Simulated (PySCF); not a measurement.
PySCF input (TPSSh/def2-TZVPD):

```python
from pyscf import gto, scf, dft

mol = gto.M(
    atom='''
    O     0.89541029   -0.76995511   -0.01968689
    C    -0.45895806   -0.20397243    0.20135540
    O    -0.57728033    1.03717373   -0.06337258
    H     1.37621960    0.03121290   -0.27699242
    H    -1.16751096   -0.94512725   -0.26666413
    ''',
    basis='def2-tzvpd',
    charge=-1,
    spin=1,
    verbose=4,
)

mf = dft.UKS(mol, xc='tpssh').density_fit(auxbasis='def2-universal-jkfit')
mf.grids.level = 3
mf.conv_tol = 1e-9
mf.max_cycle = 100
mf.max_memory = 1500
mf.kernel()
if not mf.converged:
    mf = mf.newton()
    mf.kernel(mf.make_rdm1())
for _ in range(2):
    mo, _, stable, _ = mf.stability(return_status=True)
    if stable:
        break
    mf.kernel(mf.make_rdm1(mo, mf.mo_occ))
mf.analyze()
```

Output:

```
PySCF version 2.14.0

[INPUT] verbose = 4
[INPUT] num. atoms = 5
[INPUT] num. electrons = 25
[INPUT] charge = -1
[INPUT] spin (= nelec alpha-beta = 2S) = 1
[INPUT] symmetry False subgroup None
[INPUT] Mole.unit = angstrom
[INPUT] Symbol           X                Y                Z      unit          X                Y                Z       unit  Magmom
[INPUT]  1 O      0.895410290000  -0.769955110000  -0.019686890000 AA    1.692080217217  -1.455004286109  -0.037202830344 Bohr   0.0
[INPUT]  2 C     -0.458958060000  -0.203972430000   0.201355400000 AA   -0.867305036062  -0.385452029662   0.380506559702 Bohr   0.0
[INPUT]  3 O     -0.577280330000   1.037173730000  -0.063372580000 AA   -1.090901720799   1.959974293294  -0.119756820007 Bohr   0.0
[INPUT]  4 H      1.376219600000   0.031212900000  -0.276992420000 AA    2.600678131258   0.058983832553  -0.523439812380 Bohr   0.0
[INPUT]  5 H     -1.167510960000  -0.945127250000  -0.266664130000 AA   -2.206275961828  -1.786031655363  -0.503922172945 Bohr   0.0

nuclear repulsion = 66.5911304479803
number of shells = 51
number of NR pGTOs = 184
number of NR cGTOs = 135
basis = def2-tzvpd
ecp = {}

******** <class 'pyscf.df.df_jk.DFUKS'> ********
method = DFUKS
initial guess = minao
damping factor = 0
level_shift factor = 0
DIIS = <class 'pyscf.scf.diis.CDIIS'>
diis_start_cycle = 1
diis_space = 8
diis_damp = 0
SCF conv_tol = 1e-09
SCF conv_tol_grad = None
SCF max_cycles = 100
direct_scf = False
number electrons alpha = 13  beta = 12
XC library pyscf.dft.libxc version 7.1.2
    S. Lehtola, C. Steigemann, M. J. T. Oliveira, and M. A. L. Marques,  SoftwareX 7, 1–5 (2018)
XC functionals = tpssh
    V. N. Staroverov, G. E. Scuseria, J. Tao, and J. P. Perdew,  J. Chem. Phys. 119, 12129 (2003)
radial grids:
    Treutler-Ahlrichs [JCP 102, 346 (1995); DOI:10.1063/1.469408] (M4) radial grids

becke partition: Becke, JCP 88, 2547 (1988); DOI:10.1063/1.454033
pruning grids: <function nwchem_prune>
grids dens level: 3
symmetrized grids: False
atomic radii adjust function: <function treutler_atomic_radii_adjust>
small_rho_cutoff = 0
Set gradient conv threshold to 3.16228e-05
tot grids = 61904
******** <class 'pyscf.df.df.DF'> ********
auxbasis = def2-universal-jkfit
init E= -189.922388660803
  alpha nocc = 13  HOMO = -0.1410628575507  LUMO = -0.0083732053335055
  beta  nocc = 12  HOMO = -0.363172167110314  LUMO = -0.141062857550697

WARN: HOMO -0.1410628575507 >= LUMO -0.141062857550697

[...]
  beta  nocc = 12  HOMO = -0.0125531362796245  LUMO = 0.155884566672583
  HOMO = 0.0999866869044  LUMO = 0.155884566673  gap/eV = 1.52106
Extra cycle  E= -189.802098821254  delta_E= 1.18e-10  |g|= 1.99e-05  |ddm|= 0.000435
converged SCF energy = -189.802098821254  <S^2> = 0.75434663  2S+1 = 2.0043419
uhf_internal: lowest eigs of H = [0.08456509 0.12022921 0.1383176 ]
<class 'pyscf.df.df_jk.DFUKS'> wavefunction is stable in the internal stability analysis
**** SCF Summaries ****
Total Energy =                        -189.802098821254276
Nuclear Repulsion Energy =              66.591130447980319
One-electron Energy =                 -397.950141451979050
Two-electron Energy =                  141.556912182744441
Two-electron Coulomb Energy =          165.071124592023921
DFT Exchange-Correlation Energy =      -23.514212409279484
HOMO-LUMO gap [eV] =                     1.521058784072508
**** MO energy ****
                             alpha | beta                alpha | beta
MO #1   energy= -18.8424447358188  | -18.8403276814415  occ= 1 | 1
MO #2   energy= -18.7867504009012  | -18.7799800804546  occ= 1 | 1
MO #3   energy= -9.9609438442538   | -9.95121286938791  occ= 1 | 1
MO #4   energy= -0.79035560105774  | -0.78341964046205  occ= 1 | 1
MO #5   energy= -0.71247382838742  | -0.702618148224055 occ= 1 | 1
MO #6   energy= -0.364273659437192 | -0.347918983957602 occ= 1 | 1
MO #7   energy= -0.222645774626511 | -0.215476962258036 occ= 1 | 1
MO #8   energy= -0.206228600232068 | -0.198565495300184 occ= 1 | 1
MO #9   energy= -0.162915936715851 | -0.144799299478322 occ= 1 | 1
MO #10  energy= -0.125891788132805 | -0.105107532524038 occ= 1 | 1
MO #11  energy= -0.0635757263125782 | -0.0389774744208182 occ= 1 | 1
MO #12  energy= -0.01794814325131  | -0.0125531362796245 occ= 1 | 1
MO #13  energy= 0.0999866869043657 | 0.155884566672583  occ= 1 | 0
MO #14  energy= 0.155785010812941  | 0.186470319706397  occ= 0 | 0
MO #15  energy= 0.18162419958738   | 0.189716571223915  occ= 0 | 0
MO #16  energy= 0.186469404999968  | 0.198358867163217  occ= 0 | 0
MO #17  energy= 0.205947505155681  | 0.216331866957222  occ= 0 | 0
MO #18  energy= 0.232539937443469  | 0.236968080322989  occ= 0 | 0
MO #19  energy= 0.235592696646239  | 0.238714354234899  occ= 0 | 0
MO #20  energy= 0.242232047452209  | 0.246758242357144  occ= 0 | 0
MO #21  energy= 0.288242955834571  | 0.294053650436117  occ= 0 | 0
MO #22  energy= 0.289404411422325  | 0.295930796566886  occ= 0 | 0
MO #23  energy= 0.300733649556236  | 0.31458685882959   occ= 0 | 0
MO #24  energy= 0.333153795585751  | 0.337861352029215  occ= 0 | 0
MO #25  energy= 0.387918875342793  | 0.391948243790623  occ= 0 | 0
MO #26  energy= 0.39933263030318   | 0.407202657042112  occ= 0 | 0
MO #27  energy= 0.418792999907972  | 0.424604096505269  occ= 0 | 0
MO #28  energy= 0.422577019830059  | 0.430746610503659  occ= 0 | 0
MO #29  energy= 0.434572803024675  | 0.438835179133263  occ= 0 | 0
MO #30  energy= 0.456012984167469  | 0.461518814285613  occ= 0 | 0
MO #31  energy= 0.45658726855179   | 0.46558356913415   occ= 0 | 0
MO #32  energy= 0.471375084443017  | 0.481867296792325  occ= 0 | 0
MO #33  energy= 0.485718161180639  | 0.496481068505427  occ= 0 | 0
MO #34  energy= 0.504064130502419  | 0.516735434063856  occ= 0 | 0
MO #35  energy= 0.521085988100976  | 0.529752945835479  occ= 0 | 0
MO #36  energy= 0.539030199521761  | 0.545073020025109  occ= 0 | 0
MO #37  energy= 0.556370105089794  | 0.563393347304484  occ= 0 | 0
MO #38  energy= 0.587980514290453  | 0.596231147658135  occ= 0 | 0
MO #39  energy= 0.594424707057559  | 0.597493236202266  occ= 0 | 0
MO #40  energy= 0.618027210064687  | 0.625417817047992  occ= 0 | 0
MO #41  energy= 0.62718732057091   | 0.637725715288737  occ= 0 | 0
MO #42  energy= 0.643391503621836  | 0.648856390930229  occ= 0 | 0
MO #43  energy= 0.66979998843011   | 0.674971977261997  occ= 0 | 0
MO #44  energy= 0.724803922142586  | 0.731000397387587  occ= 0 | 0
MO #45  energy= 0.738860003843551  | 0.745053362861787  occ= 0 | 0
MO #46  energy= 0.746575568123031  | 0.750293709045725  occ= 0 | 0
MO #47  energy= 0.758746822968708  | 0.763740870846753  occ= 0 | 0
MO #48  energy= 0.759642745033949  | 0.767336544868245  occ= 0 | 0
MO #49  energy= 0.784203135280549  | 0.789029544056834  occ= 0 | 0
MO #50  energy= 0.845963758873776  | 0.851710563777694  occ= 0 | 0
MO #51  energy= 0.869183118766607  | 0.881694286414813  occ= 0 | 0
MO #52  energy= 0.892495906626422  | 0.903284322071929  occ= 0 | 0
MO #53  energy= 0.926980989454133  | 0.930437031257103  occ= 0 | 0
MO #54  energy= 0.998075203242085  | 1.00449064068046   occ= 0 | 0
MO #55  energy= 1.01509349884265   | 1.01954039724478   occ= 0 | 0
MO #56  energy= 1.05961996671927   | 1.06943425322879   occ= 0 | 0
MO #57  energy= 1.08079821356028   | 1.08600957686813   occ= 0 | 0
MO #58  energy= 1.10835666912595   | 1.12060945418457   occ= 0 | 0
MO #59  energy= 1.15968322058811   | 1.16307953278735   occ= 0 | 0
MO #60  energy= 1.19748157085774   | 1.21148351321591   occ= 0 | 0
MO #61  energy= 1.23222387946946   | 1.24493170129006   occ= 0 | 0
MO #62  energy= 1.26822864295896   | 1.27909462181008   occ= 0 | 0
MO #63  energy= 1.29189999694614   | 1.30387443772303   occ= 0 | 0
MO #64  energy= 1.31875233610299   | 1.33084661178811   occ= 0 | 0
MO #65  energy= 1.40718441938218   | 1.41644452995334   occ= 0 | 0
MO #66  energy= 1.48522027994327   | 1.49718553433878   occ= 0 | 0
MO #67  energy= 1.76320723931866   | 1.78852932808258   occ= 0 | 0
MO #68  energy= 1.78688186912107   | 1.80261252556781   occ= 0 | 0
MO #69  energy= 1.82881426379792   | 1.84050507722741   occ= 0 | 0
MO #70  energy= 1.91093586717636   | 1.92291900034451   occ= 0 | 0
MO #71  energy= 1.94484230772543   | 1.95986655793439   occ= 0 | 0
MO #72  energy= 1.96240151238747   | 1.97496176965788   occ= 0 | 0
MO #73  energy= 2.02907470790012   | 2.04070210850765   occ= 0 | 0
MO #74  energy= 2.06974078221323   | 2.08592370874913   occ= 0 | 0
MO #75  energy= 2.096693254985     | 2.1137438412235    occ= 0 | 0
MO #76  energy= 2.18053993600012   | 2.19258817709781   occ= 0 | 0
MO #77  energy= 2.21600524898375   | 2.22664073118706   occ= 0 | 0
MO #78  energy= 2.28755837738765   | 2.29616435483095   occ= 0 | 0
MO #79  energy= 2.34026217841735   | 2.34772252170626   occ= 0 | 0
MO #80  energy= 2.37491425639323   | 2.39159263469912   occ= 0 | 0
MO #81  energy= 2.45820064253407   | 2.4738825594       occ= 0 | 0
MO #82  energy= 2.53174617539128   | 2.54283123828574   occ= 0 | 0
MO #83  energy= 2.60315067532792   | 2.61522117120008   occ= 0 | 0
MO #84  energy= 2.68097311850171   | 2.6955399659246    occ= 0 | 0
MO #85  energy= 2.72088433043916   | 2.73407241478958   occ= 0 | 0
MO #86  energy= 2.77698768518525   | 2.78453049044794   occ= 0 | 0
MO #87  energy= 2.88521588216331   | 2.90912826009605   occ= 0 | 0
MO #88  energy= 2.95395738877435   | 2.96249912334178   occ= 0 | 0
MO #89  energy= 3.00187229279956   | 3.01575177040446   occ= 0 | 0
MO #90  energy= 3.11685389213371   | 3.13716292969667   occ= 0 | 0
MO #91  energy= 3.13168718079758   | 3.14843314228888   occ= 0 | 0
MO #92  energy= 3.26082992758148   | 3.28219998858702   occ= 0 | 0
MO #93  energy= 3.28416272187246   | 3.31255999404676   occ= 0 | 0
MO #94  energy= 3.33467254420501   | 3.35109936686301   occ= 0 | 0
MO #95  energy= 3.40314902075809   | 3.42986191935915   occ= 0 | 0
MO #96  energy= 3.41332187693596   | 3.43735456317476   occ= 0 | 0
MO #97  energy= 3.49298449452663   | 3.51542927848254   occ= 0 | 0
MO #98  energy= 3.51873748203613   | 3.53351112903883   occ= 0 | 0
MO #99  energy= 3.55228594393026   | 3.58170781256582   occ= 0 | 0
MO #100 energy= 3.65508925323011   | 3.67750625488951   occ= 0 | 0
MO #101 energy= 3.76114263854091   | 3.78729547312818   occ= 0 | 0
MO #102 energy= 3.8627412797161    | 3.88538924262751   occ= 0 | 0
MO #103 energy= 3.91421129780154   | 3.93878370085711   occ= 0 | 0
MO #104 energy= 3.97592202692415   | 3.99601809145822   occ= 0 | 0
[...]
```
